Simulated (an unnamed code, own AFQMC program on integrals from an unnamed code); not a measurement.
# SiH2 (singlet): quantum Monte Carlo beside coupled cluster as a fragment species, def2-TZVP, part 2 of 2

unnamed code, Gaussian basis, and an in-house AFQMC program on its integrals; all values are calculated; def2-TZVP, frozen cores. The steps go on from the part before.

## Step 13: Phaseless AFQMC, CISD trial on RHF

It reads the integrals that the CCSD(T) run on this determinant wrote.

Command:

```sh
afqmc ham --method phaseless --trial cisd --walkers 4000 --populations 20 --least-time 60 --time-step 0.005 --steps-per-block 50 --equilibration-blocks 28 --max-blocks 4000 --target-error 0.00015 --factor-cut 1e-05 --seed 639 --release-times 0.24,0.51,0.99,1.62,2.4 --release-step 0.03 --release-every 3 --taylor-order 6
```

Log:

```text
orbitals 44  electrons 3 3  factors 306 of 318
reference energy -290.02562075 Eh
CCSD correlation -0.13084157 Eh in 11 cycles, weight of the determinant in the CISD state 0.9040
energy of the start -290.156463 Eh
 block  time / (1/Eh)  mean weight  energy / Eh
     1     0.250  1.0000  -290.155701
     2     0.500  0.9999  -290.156172
     3     0.750  0.9999  -290.156928
     4     1.000  1.0000  -290.157530
     5     1.250  0.9998  -290.158091
     6     1.500  0.9999  -290.158653
     7     1.750  1.0000  -290.159075
     8     2.000  0.9998  -290.159491
     9     2.250  1.0000  -290.159637
    10     2.500  0.9998  -290.159857
    11     2.750  1.0002  -290.160081
    12     3.000  1.0000  -290.160182
    13     3.250  1.0000  -290.160366
    14     3.500  1.0000  -290.160321
    15     3.750  0.9998  -290.160180
    16     4.000  0.9998  -290.160015
    17     4.250  0.9999  -290.160013
    18     4.500  1.0002  -290.160170
    19     4.750  1.0001  -290.160730
    20     5.000  0.9999  -290.160911
    21     5.250  1.0001  -290.160728
    22     5.500  0.9999  -290.160917
    23     5.750  0.9999  -290.160423
    24     6.000  0.9999  -290.160615
    25     6.250  0.9998  -290.160804
    26     6.500  1.0001  -290.160704
    27     6.750  1.0002  -290.161182
    28     7.000  1.0000  -290.160839
    29     7.250  1.0001  -290.160719
    30     7.500  0.9998  -290.160797
    31     7.750  1.0001  -290.160927
    32     8.000  0.9999  -290.161063
    33     8.250  0.9999  -290.160911
    34     8.500  1.0001  -290.160417
    35     8.750  1.0000  -290.160680
    36     9.000  0.9999  -290.160528
    37     9.250  0.9998  -290.160437
    38     9.500  1.0001  -290.160183
    39     9.750  0.9999  -290.160091
    40    10.000  1.0000  -290.160373
    41    10.250  0.9998  -290.160344
    42    10.500  1.0000  -290.160286
    43    10.750  0.9996  -290.160324
    44    11.000  1.0003  -290.160199
    45    11.250  1.0000  -290.160238
    46    11.500  1.0000  -290.160234
    47    11.750  1.0002  -290.160407
    48    12.000  1.0001  -290.160394
    49    12.250  1.0000  -290.160718
    50    12.500  1.0000  -290.160684
    51    12.750  1.0002  -290.160992
    52    13.000  1.0001  -290.160754
    53    13.250  1.0002  -290.160658
    54    13.500  0.9999  -290.160709
    55    13.750  0.9999  -290.160722
    56    14.000  1.0000  -290.160388
    57    14.250  1.0001  -290.160586
    58    14.500  1.0000  -290.160294
    59    14.750  1.0000  -290.160450
    60    15.000  0.9996  -290.160516
    61    15.250  0.9999  -290.160377
    62    15.500  1.0002  -290.160454
    63    15.750  0.9999  -290.160296
    64    16.000  1.0002  -290.160267
    65    16.250  1.0002  -290.160230
    66    16.500  1.0002  -290.160628
    67    16.750  1.0000  -290.160903
    68    17.000  0.9999  -290.160822
    69    17.250  1.0000  -290.161209
    70    17.500  0.9999  -290.161069
    71    17.750  1.0000  -290.160551
    72    18.000  0.9999  -290.160425
    73    18.250  1.0000  -290.160304
    74    18.500  0.9999  -290.160851
    75    18.750  0.9999  -290.160747
    76    19.000  0.9997  -290.160246
    77    19.250  1.0000  -290.160256
    78    19.500  0.9998  -290.160353
error from the spread of 20 populations
released: time / (1/Eh)  energy / Eh  error  mean overlap
  0.24  -290.160667  0.000070  0.9978
  0.51  -290.160739  0.000056  0.9977
  0.99  -290.160791  0.000049  0.9959
  1.62  -290.160911  0.000051  0.9888
  2.40  -290.160885  0.000061  0.9858
energy -290.160540 +/- 0.000085 Eh
```

Hardware: 1 × NVIDIA H100 80GB HBM3 with 2 threads of AMD EPYC 7R13 (Zen 3), shared host.

Energy -7895.6705 ± 0.0023 eV. Caveats: constraint bias not in the error.

## Step 14: UHF

Contents of in.yaml:

```yaml
crystal:
  periodic: [false, false, false]
  atoms:
    - {symbol: Si, position_ang: [-0.153627, 1.002768, 0.079503]}
    - {symbol: H, position_ang: [0.439625, 1.971536, -0.951442]}
    - {symbol: H, position_ang: [0.466152, 1.800666, 1.233859]}
basis:
  gaussian: {orbitals: def2-TZVP}
magnetization: {spin_polarized: true, initial_magnetization: 0}
hamiltonian: {xc: hf}
output: {orbitals: {seedname: orbitals}}
```

Command:

```sh
dft run in.yaml --threads 1 --pin off --events-out ev --progress --plain --max-ram 16896MiB --backend cuda --devices 0, --max-vram 18GiB
```

Log:

```text
Functional definition: HF
  name "HF"
  cite "Fock, Z. Phys. 61, 126 (1930) doi:10.1007/BF01340294"
  parent pbe
  exchange = exact_x
  correlation = 0
396 factors; their error is unknown
mean field evaluation 1: about -7891.4824 eV, gradient 5.5e0 eV
mean field evaluation 2: about -7891.8107 eV, gradient 1.6e0 eV
mean field evaluation 4: about -7891.8496 eV, gradient 9.7e-2 eV
mean field evaluation 8: about -7891.9990 eV, gradient 1.7e-5 eV
mean field evaluation 16: about -7892.1078 eV, gradient 2.3e-1 eV
mean field -7892.10850354 eV, -290.0296380416 hartree, gradient 2.0e-5 eV, S^2 0.411038; 2 other end points of the search recorded, 0 dependent functions left out
reference -7892.10850354 eV, -290.0296380416 hartree; 8, 8 occupied and 41, 41 virtual orbitals, 396 factors
Total energy: -7892.10850354 eV, -290.0296380416 hartree
```

It took 3 s on 1 × NVIDIA H100 80GB HBM3 with 1 thread of AMD EPYC 7R13 (Zen 3), shared host; peak host memory 1.5 GiB.

From the report: ⟨S²⟩ of the determinant 0.411 (pure singlet: 0.00).

## Step 15: CCSD(T) on UHF

in.yaml, as its differences from that of step 14:

```diff
@@ -9,3 +9,2 @@
 magnetization: {spin_polarized: true, initial_magnetization: 0}
-hamiltonian: {xc: hf}
-output: {orbitals: {seedname: orbitals}}
+correlation: {method: ccsd_t, electrons: outside_noble_gas, hamiltonian_folder: ham}
```

Launched as before.

Log (excerpt; [...] marks lines left out):

```text
Functional definition: HF
  name "HF"
  cite "Fock, Z. Phys. 61, 126 (1930) doi:10.1007/BF01340294"
  parent pbe
[...]
318 factors; integrals over basis functions are off by at most 5.7e-4 eV
[...]
mean field -7892.10864378 eV, -290.0296431954 hartree, gradient 5.3e-6 eV, S^2 0.411038; 4 other end points of the search recorded, 0 dependent functions left out
determinant -7892.10864378 eV, -290.0296431954 hartree, with singles and doubles -7895.57802090 eV, -290.1571404530 hartree
determinant -7890.55521668 eV, -289.9725558025 hartree, with singles and doubles -7893.93052974 eV, -290.0965962696 hartree
determinant -7891.99918758 eV, -290.0256207546 hartree, with singles and doubles -7895.62289180 eV, -290.1587894283 hartree
5 core orbitals not correlated: weight in the atoms' cores, before any rotation towards them, 1.000 or more for the frozen orbitals, at most 0.000 for the correlated occupied ones
reference -7892.10864378 eV, -290.0296431954 hartree; 3, 3 occupied and 41, 41 virtual orbitals, 318 factors
second order -2.49988252 eV of doubles, -0.00000000 eV of singles
cycle   1  -3.41765760 eV  change   -1.8e-1 eV  update   2.3e-2
[...]
cycle  12  -3.43907850 eV  change    1.7e-7 eV  update   6.3e-6
perturbative correction -0.09853188 eV, -0.0036209799 hartree
Total energy: -7895.64625416 eV, -290.1596479792 hartree
```

Wall time 3.6 s (1 × NVIDIA H100 80GB HBM3 with 1 thread of AMD EPYC 7R13 (Zen 3), shared host); peak host memory 1.5 GiB.

From the report: ⟨S²⟩ of the determinant 0.411 (pure singlet: 0.00); correlation -3.5376 eV; T1 0.112; largest double amplitude 0.11.

This run also writes the integrals to the folder ham.

## Step 16: CCSDT(Q) on UHF

in.yaml, as its differences from that of step 15:

```diff
@@ -9,2 +9,2 @@
 magnetization: {spin_polarized: true, initial_magnetization: 0}
-correlation: {method: ccsd_t, electrons: outside_noble_gas, hamiltonian_folder: ham}
+correlation: {method: ccsdt_q, electrons: outside_noble_gas}
```

Same command.

Log (excerpt; [...] marks lines left out):

```text
Functional definition: HF
  name "HF"
  cite "Fock, Z. Phys. 61, 126 (1930) doi:10.1007/BF01340294"
  parent pbe
[...]
621 factors; integrals over basis functions are off by at most 2.1e-7 eV
[...]
mean field -7892.10864831 eV, -290.0296433622 hartree, gradient 2.6e-6 eV, S^2 0.411038; 4 other end points of the search recorded, 0 dependent functions left out
determinant -7892.10864831 eV, -290.0296433622 hartree, with singles and doubles -7895.57804189 eV, -290.1571412245 hartree
determinant -7890.55522056 eV, -289.9725559452 hartree, with singles and doubles -7893.93054491 eV, -290.0965968273 hartree
determinant -7891.99919182 eV, -290.0256209104 hartree, with singles and doubles -7895.62291308 eV, -290.1587902102 hartree
5 core orbitals not correlated: weight in the atoms' cores, before any rotation towards them, 1.000 or more for the frozen orbitals, at most 0.000 for the correlated occupied ones
reference -7892.10864831 eV, -290.0296433622 hartree; 3, 3 occupied and 41, 41 virtual orbitals, 621 factors
second order -2.49990521 eV of doubles, -0.00000000 eV of singles
cycle   1  -2.99479617 eV  change   -4.9e-1 eV  update   7.1e-2
[...]
cycle  18  -3.56592198 eV  change    2.9e-7 eV  update   2.8e-7
perturbative correction -0.00433561 eV, -0.0001593308 hartree
Total energy: -7895.67890591 eV, -290.1608479088 hartree
```

Run time: 7.5 s. Hardware: 1 × NVIDIA H100 80GB HBM3 with 1 thread of AMD EPYC 7R13 (Zen 3), shared host; peak host memory 1.5 GiB.

From the report: ⟨S²⟩ of the determinant 0.411 (pure singlet: 0.00); correlation -3.5703 eV; T1 0.121; largest double amplitude 0.13.

## Step 17: CCSDTQ on UHF

in.yaml, as its differences from that of step 16:

```diff
@@ -9,2 +9,2 @@
 magnetization: {spin_polarized: true, initial_magnetization: 0}
-correlation: {method: ccsdt_q, electrons: outside_noble_gas}
+correlation: {method: ccsdtq, electrons: outside_noble_gas}
```

Same command.

Log (excerpt; [...] marks lines left out):

```text
Functional definition: HF
  name "HF"
  cite "Fock, Z. Phys. 61, 126 (1930) doi:10.1007/BF01340294"
  parent pbe
[...]
621 factors; integrals over basis functions are off by at most 2.1e-7 eV
[...]
mean field -7892.10864831 eV, -290.0296433622 hartree, gradient 2.6e-6 eV, S^2 0.411038; 4 other end points of the search recorded, 0 dependent functions left out
determinant -7892.10864831 eV, -290.0296433622 hartree, with singles and doubles -7895.57804189 eV, -290.1571412245 hartree
determinant -7890.55522056 eV, -289.9725559452 hartree, with singles and doubles -7893.93054491 eV, -290.0965968273 hartree
determinant -7891.99919182 eV, -290.0256209104 hartree, with singles and doubles -7895.62291308 eV, -290.1587902102 hartree
5 core orbitals not correlated: weight in the atoms' cores, before any rotation towards them, 1.000 or more for the frozen orbitals, at most 0.000 for the correlated occupied ones
reference -7892.10864831 eV, -290.0296433622 hartree; 3, 3 occupied and 41, 41 virtual orbitals, 621 factors
second order -2.49990521 eV of doubles, -0.00000000 eV of singles
cycle   1  -2.99479617 eV  change   -4.9e-1 eV  update   7.1e-2
[...]
cycle  18  -3.57075016 eV  change    7.0e-7 eV  update   4.6e-7
Total energy: -7895.67939848 eV, -290.1608660103 hartree
```

Run time: 29 s. Hardware: 1 × NVIDIA H100 80GB HBM3 with 1 thread of AMD EPYC 7R13 (Zen 3), shared host; peak host memory 1.5 GiB.

From the report: ⟨S²⟩ of the determinant 0.411 (pure singlet: 0.00); correlation -3.5708 eV; T1 0.122; largest double amplitude 0.13.

## Step 18: Phaseless AFQMC, CISD trial on UHF

It reads the integrals that the CCSD(T) run on this determinant wrote.

Command:

```sh
afqmc ham --method phaseless --trial cisd --walkers 4000 --populations 20 --least-time 60 --time-step 0.005 --steps-per-block 50 --equilibration-blocks 28 --max-blocks 4000 --target-error 0.00015 --factor-cut 1e-05 --start spin_pure --seed 639 --release-times 0.24,0.51,0.99,1.62,2.4 --release-step 0.03 --release-every 3 --taylor-order 6
```

Log:

```text
orbitals 44  electrons 3 3  factors 306 of 318
reference energy -290.02964320 Eh
CCSD correlation -0.12638392 Eh in 15 cycles, weight of the determinant in the CISD state 0.7697
energy of the start -290.141984 Eh
 block  time / (1/Eh)  mean weight  energy / Eh
     1     0.250  1.0001  -290.147605
     2     0.500  1.0000  -290.151202
     3     0.750  1.0001  -290.153822
     4     1.000  1.0000  -290.155618
     5     1.250  1.0000  -290.156678
     6     1.500  0.9999  -290.157838
     7     1.750  1.0000  -290.158392
     8     2.000  0.9999  -290.159186
     9     2.250  1.0000  -290.159523
    10     2.500  0.9997  -290.159482
    11     2.750  1.0002  -290.159669
    13     3.250  0.9999  -290.159965
    15     3.750  0.9999  -290.160447
    17     4.250  1.0000  -290.160346
    19     4.750  1.0001  -290.160570
    21     5.250  1.0001  -290.160957
    23     5.750  0.9999  -290.160480
    25     6.250  0.9999  -290.159988
    27     6.750  1.0001  -290.160064
    29     7.250  1.0001  -290.160445
    31     7.750  1.0002  -290.160214
    33     8.250  0.9998  -290.160824
    35     8.750  1.0000  -290.160507
    37     9.250  0.9999  -290.160377
    39     9.750  1.0000  -290.160028
    41    10.250  0.9998  -290.160348
    43    10.750  0.9997  -290.160231
    45    11.250  0.9999  -290.160225
    47    11.750  1.0003  -290.160798
    49    12.250  1.0000  -290.161042
    51    12.750  1.0002  -290.161146
    53    13.250  1.0002  -290.160821
    55    13.750  1.0001  -290.160597
    57    14.250  1.0000  -290.159837
    59    14.750  1.0000  -290.160512
    61    15.250  0.9999  -290.160613
    63    15.750  0.9998  -290.160403
    65    16.250  1.0002  -290.160491
    67    16.750  1.0000  -290.160899
    69    17.250  1.0000  -290.161445
    71    17.750  0.9999  -290.161001
    73    18.250  0.9999  -290.160985
    75    18.750  0.9998  -290.160618
    77    19.250  0.9998  -290.160947
    79    19.750  0.9999  -290.161053
    81    20.250  1.0000  -290.160981
    83    20.750  0.9999  -290.160544
    85    21.250  0.9998  -290.160435
    87    21.750  0.9999  -290.160410
error from the spread of 20 populations
released: time / (1/Eh)  energy / Eh  error  mean overlap
  0.24  -290.160678  0.000083  1.0000
  0.51  -290.160677  0.000086  1.0002
  0.99  -290.160811  0.000067  0.9980
  1.62  -290.161207  0.000212  0.9915
  2.40  -290.160882  0.000066  0.9888
energy -290.160629 +/- 0.000094 Eh
```

Hardware: 1 × NVIDIA H100 80GB HBM3 with 2 threads of AMD EPYC 7R13 (Zen 3), shared host.

Energy -7895.6729 ± 0.0026 eV. Caveats: constraint bias not in the error.

## Step 19: AFQMC on the ladder

On the RHF determinant, counted from CCSDTQ (a yardstick, not exact):

| level | energy (eV) | from CCSDTQ (kcal/mol) | statistical error (kcal/mol) |
| --- | --- | --- | --- |
| HF | -7891.9992 | +84.90 |  |
| MP2 | -7894.7834 | +20.69 |  |
| CCSD | -7895.5596 | +2.79 |  |
| CCSD(T) | -7895.6547 | +0.60 |  |
| CCSDT(Q) | -7895.6799 | +0.02 |  |
| CCSDTQ | -7895.6806 | 0.00 |  |
| Phaseless AFQMC, CISD trial, step 0.005, 4000 walkers | -7895.6705 | +0.23 | 0.05 |

On the UHF determinant, counted from CCSDTQ (a yardstick, not exact):

| level | energy (eV) | from CCSDTQ (kcal/mol) | statistical error (kcal/mol) |
| --- | --- | --- | --- |
| HF | -7892.1086 | +82.34 |  |
| MP2 | -7894.6085 | +24.69 |  |
| CCSD | -7895.5477 | +3.04 |  |
| CCSD(T) | -7895.6463 | +0.76 |  |
| CCSDT(Q) | -7895.6789 | +0.01 |  |
| CCSDTQ | -7895.6794 | 0.00 |  |
| Phaseless AFQMC, CISD trial, step 0.005, 4000 walkers | -7895.6729 | +0.15 | 0.06 |

The functionals' totals stand on their own zeros and serve differences with other points: PBE -7903.763 eV; r2SCAN -7907.049 eV; PBE0 -7904.528 eV; B3LYP -7908.746 eV; wB97M-V -7907.302 eV; B2PLYP -7904.599 eV.

## Step 20: Outcome

This closing draws on all 2 parts.

| quantity | value |
| --- | --- |
| CCSD(T) on RHF from CCSDTQ | +0.60 kcal/mol |
| Phaseless AFQMC, CISD trial on RHF from CCSDTQ | +0.23 ± 0.05 kcal/mol |
| CCSD(T) on UHF from CCSDTQ | +0.76 kcal/mol |
| Phaseless AFQMC, CISD trial on UHF from CCSDTQ | +0.15 ± 0.06 kcal/mol |

On RHF the phaseless walk with the CISD trial lies +0.23 kcal/mol from CCSDTQ, 4 times its error bar. On UHF the phaseless walk with the CISD trial lies +0.15 kcal/mol from CCSDTQ, within three error bars. Error bars are statistical and leave out the constraint, the time step and what remains of the start.
